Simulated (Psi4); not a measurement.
**wB97X-3c/vDZP (density fitting, core potential) run of C2H3Cl (SMILES C=CCl)**

We compute a structure relaxation of C2H3Cl. Input form: a Python script.

The results are computed with Psi4 1.11.

3 further runs of the same task are left out: 1 that didn't finish, 2 set aside as unsound or not needed.

**Measured values to compare with.**

From NIST CCCBDB, for the gas: dipole moment 1.45 D.

The results are compared with them further down.

### Step 1. The molecule

C2H3Cl: 6 atoms, total charge 0, spin state singlet. SMILES: `C=CCl`. The shape comes from a force field and isn't a relaxed structure. The run starts from this shape.

Bond lengths: C1–C2 1.283 Å, C2–Cl3 1.696 Å, C1–H4 1.042 Å, C1–H5 1.140 Å, C2–H6 1.097 Å. Angles: C1–C2–Cl3 120.3°, C1–C2–H6 125.4°, Cl3–C2–H6 114.3°, C2–C1–H4 124.9°, C2–C1–H5 120.8°, H4–C1–H5 114.3°.

### Step 2. A structure relaxation at wB97X-3c/vDZP (density fitting, core potential)

File c2h3cl.xyz:

```xyz
6
C2H3Cl
C     -0.431900     0.157500    -0.523100
C      0.382900    -0.018500     0.452700
Cl     0.860800    -1.583400     0.897900
H     -0.837300    -0.604700    -1.107000
H     -0.776000     1.204800    -0.814300
H      0.843400     0.780300     1.047600
```

File c2h3cl.py:

```python
import psi4

psi4.set_memory('1600 MB')
psi4.set_num_threads(1)
psi4.core.set_output_file('run.log', False)

with open('c2h3cl.xyz') as f:
    atoms = ''.join(f.readlines()[2:])
mol = psi4.geometry('0 1\n' + atoms + 'symmetry c1\nno_reorient\nno_com')

options = {'reference': 'rks', 'scf_type': 'df', 'geom_maxiter': 50, 'g_convergence': 'turbomole'}
psi4.set_options(options)

e, wfn = psi4.optimize('wb97x-3c', return_wfn=True)
print('E =', round(e, 9))
print(mol.to_string(dtype='xyz', units='Angstrom'))
```

Launch:

```sh
$ python c2h3cl.py
```

run.log:

```text
[...]
    !!!  WARNING: ECP capability is in beta. Please check occupations closely.  !!!
[...]
  Running in c1 symmetry.
[...]
  Nuclear repulsion =   34.465917380757496
[...]
  Multiplicity = 1
[...]
  Nalpha       = 9
  Nbeta        = 9
[...]
    Number of basis functions: 54
[...]
   @DF-RKS iter   1:   -28.02813868499024   -1.03541e+00   8.93694e-03 ADIIS/DIIS
[...]
    !!!  WARNING: ECP capability is in beta. Please check occupations closely.  !!!
[...]
   @DF-RKS iter   6:   -28.19675643913218   -2.04992e-12   9.28638e-09 DIIS
[...]
    Orbital Energies [Eh]
    ---------------------
    Doubly Occupied:
       1A     -1.019715     2A     -0.893273     3A     -0.714533
       4A     -0.611069     5A     -0.567742     6A     -0.494555
       7A     -0.482998     8A     -0.421420     9A     -0.368025
[...]
  @DF-RKS Final Energy:   -28.19675643913218
   => Energetics <=
    Nuclear Repulsion Energy =             33.9318123842685750
    One-Electron Energy =                -110.7570358506348640
    Two-Electron Energy =                  52.7245285806093875
    DFT Exchange-Correlation Energy =      -4.0919113295912561
    Empirical Dispersion Energy =          -0.0041502237840221
    VV10 Nonlocal Energy =                  0.0000000000000000
    Total Energy =                        -28.1967564391321730
[...]
 Multipole Moments:
 ------------------------------------------------------------------------------------
     Multipole            Electronic (a.u.)      Nuclear  (a.u.)        Total (a.u.)
 ------------------------------------------------------------------------------------
 L = 1.  Multiply by 2.5417464519 to convert [e a0] to [Debye]
 Dipole X            :        -10.1110291            9.9107101           -0.2003191
 Dipole Y            :         17.7381311          -17.2252532            0.5128779
 Dipole Z            :        -10.0774414            9.8822710           -0.1951704
 Magnitude           :                                                    0.5841772
[...]
  -Total Gradient:
     Atom            X                  Y                   Z
    ------   -----------------  -----------------  -----------------
       1       -0.000001945057     0.000034179815     0.000005965087
       2        0.000017302234    -0.000075028616     0.000011121322
       3       -0.000009594104     0.000043306953    -0.000011941552
       4       -0.000005458567    -0.000009649334    -0.000003248483
       5        0.000009181888    -0.000006384656     0.000002260712
       6       -0.000010255546     0.000015215417    -0.000004936429
[...]
    Final optimized geometry and variables:
    Molecular point group: c1
    Full point group: C1
    Geometry (in Angstrom), charge = 0, multiplicity = 1:
    C           -0.454445929030     0.192564162481    -0.546355592576
    C            0.383876331498    -0.015901082447     0.446938307885
    CL           0.902388448950    -1.596866777933     0.928987405962
    H           -0.871782900158    -0.619635886362    -1.124206287411
    H           -0.737730795889     1.205360055551    -0.796330881417
    H            0.819594844629     0.770479528710     1.044767047557
[...]
```

On the terminal:

```text
Some dependencies such as QCElemental have not yet finished migration to pydantic v2. If issues are encountered please downgrade pydantic or upgrade QCElemental as appropriate
	Previous geometry is closer to target in internal coordinates, so using that one.

	Best geometry has RMS(Delta(q)) = 1.78e-05

	Previous geometry is closer to target in internal coordinates, so using that one.

	Best geometry has RMS(Delta(q)) = 1.61e-08

	Unable to completely converge to displaced geometry.
	RMS(dx):  1.213e-06 	Max(dx):  2.075e-06 	RMS(dq):  2.249e-06
	Previous geometry is closer to target in internal coordinates, so using that one.

	Best geometry has RMS(Delta(q)) = 2.06e-06

Optimizer: Optimization complete!
E = -28.196756439
6
0 1 C2ClH3
C                    -0.454445929030     0.192564162481    -0.546355592576
C                     0.383876331498    -0.015901082447     0.446938307885
Cl                    0.902388448950    -1.596866777933     0.928987405962
H                    -0.871782900158    -0.619635886362    -1.124206287411
H                    -0.737730795889     1.205360055551    -0.796330881417
H                     0.819594844629     0.770479528710     1.044767047557
```

Run time: 32 s. Hardware: 1 thread of Intel Xeon Platinum 8259CL at 2.50GHz (Skylake/Cascade Lake), shared host; peak memory 0.48 GiB.

The path in brief:

```
step  energy from the first frame kept (eV)  largest force (eV/Å)
   0                                 0.0000                4.3315
   1                                -0.1700                0.1802
   2                                -0.1736                0.0928
   3                                -0.1740                0.0125
   4                                -0.1740                0.0040
```

After the run. Bond lengths: C1–C2 1.316 Å, C2–Cl3 1.732 Å, C1–H4 1.081 Å, C1–H5 1.081 Å, C2–H6 1.080 Å. Angles: C1–C2–Cl3 123.0°, C1–C2–H6 124.0°, Cl3–C2–H6 112.9°, C2–C1–H4 122.0°, C2–C1–H5 119.3°, H4–C1–H5 118.6°.

### Step 3. Outcome

At wB97X-3c/vDZP (density fitting, core potential):

```
               quantity         value
total energy at the end  -28.19676 Eh
          dipole moment        1.48 D
            HOMO energy     -10.01 eV
            LUMO energy       1.93 eV
          HOMO–LUMO gap      11.95 eV
```

At the final geometry: Bond lengths: C1–C2 1.316 Å, C2–Cl3 1.732 Å, C1–H4 1.081 Å, C1–H5 1.081 Å, C2–H6 1.080 Å. Angles: C1–C2–Cl3 123.0°, C1–C2–H6 124.0°, Cl3–C2–H6 112.9°, C2–C1–H4 122.0°, C2–C1–H5 119.3°, H4–C1–H5 118.6°. The optimisation took 5 steps and changed the energy by -0.174 eV. The measured dipole moment is 1.45 D (NIST CCCBDB); the computed value is 0.03 D (2.4 %) too high.
